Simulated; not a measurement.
**ZrB₂, first-principles data**

ZrB₂:
```xyz
3
Lattice="3.1672 0.0000 0.0000 -1.5836 2.7429 0.0000 0.0000 0.0000 3.5516" Properties=species:S:1:pos:R:3 pbc="T T T"
Zr     0.0000     0.0000     0.0000
B      0.0000     1.8286     1.7758
B      1.5836     0.9143     1.7758
```

Space group P6/mmm (No. 191); conventional cell a = b = 3.1672 Å, c = 3.5516 Å, α = β = 90.00°, γ = 120.00°.

Method: r²SCAN (plane waves, PAW). Geometry: relaxed at this level of theory. Other levels are named where they apply.

**Cell and energy**

- Volume per atom: 10.28 Å³
- Density: 6.07 g/cm³
- Formation energy from the elements (no fitted shifts): -1.07 eV/atom

**Electronic structure**

- Electronic character: metallic (no gap)
- Density of states at the Fermi level: 0.09 states/eV per atom (mean over ±0.08 eV)
- Gap with spin–orbit coupling: none (metallic)
- Z2 indices of the occupied bands with spin–orbit coupling: 0;(001)

**Mechanics**

Bulk modulus (Birch–Murnaghan fit): 242 GPa
Pressure derivative B′: 3.9
Elastic constants (relaxed ions, GPa): C11 = 579, C12 = 53.4, C13 = 120, C33 = 442, C44 = 257
Mechanical stability: stable (all eigenvalues of C positive)
Hill bulk and shear moduli: 243 and 239 GPa
Young's modulus: 540 GPa
Poisson's ratio: 0.13
Debye temperature from the elastic constants: 941 K

**Phonons**

Highest zone-centre frequency: 23.25 THz
Zone-centre stability: no imaginary mode at Γ

**Charges**

- Bader charges = Zr +1.64, B -0.82 e

Measured values beside these (the calculation is for a static lattice, so differences also hold thermal and zero-point effects unless the basis says static lattice):

| quantity | measured | r²SCAN | basis and source |
|---|---|---|---|
| a (Å) | 3.170 | 3.167 | room temperature; as given in Yanhui Zhang, Alessandro Lunghi, Stefano Sanvito, Acta Materialia (2020), arXiv:1911.03307 |
| c (Å) | 3.532 | 3.552 | room temperature; as given in Yanhui Zhang, Alessandro Lunghi, Stefano Sanvito, Acta Materialia (2020), arXiv:1911.03307 |
| C11 (GPa) | 568 | 579 | room temperature; as given in Yanhui Zhang, Alessandro Lunghi, Stefano Sanvito, Acta Materialia (2020), arXiv:1911.03307 |
| C12 (GPa) | 57.0 | 53.4 | room temperature; as given in Yanhui Zhang, Alessandro Lunghi, Stefano Sanvito, Acta Materialia (2020), arXiv:1911.03307 |
| C13 (GPa) | 121 | 120 | room temperature; as given in Yanhui Zhang, Alessandro Lunghi, Stefano Sanvito, Acta Materialia (2020), arXiv:1911.03307 |
| C33 (GPa) | 441 | 442 | room temperature; as given in Yanhui Zhang, Alessandro Lunghi, Stefano Sanvito, Acta Materialia (2020), arXiv:1911.03307 |
| ΔH_f (eV/atom) | -1.11 | -1.07 | room temperature; 298 K; as given in Amanda Wang, Ryan Kingsbury, Matthew McDermott et al., Scientific Reports (2021), doi:10.1038/s41598-021-94550-5 |

Symmetry was held in the r²SCAN relaxation. The run is not spin-polarised. As this level gives no gap, shear constants depend on the k-mesh and smearing (Fermi–Dirac, 0.1 eV here). As this level gives no gap, phonon frequencies hold no LO–TO term and depend on the k-mesh and smearing (Fermi–Dirac, 0.1 eV here). The references are the lowest solids computed at this level, not always the standard phases. Spin–orbit coupling is left out wherever it is not named.

Potentials: the later of the program's two PAW sets.
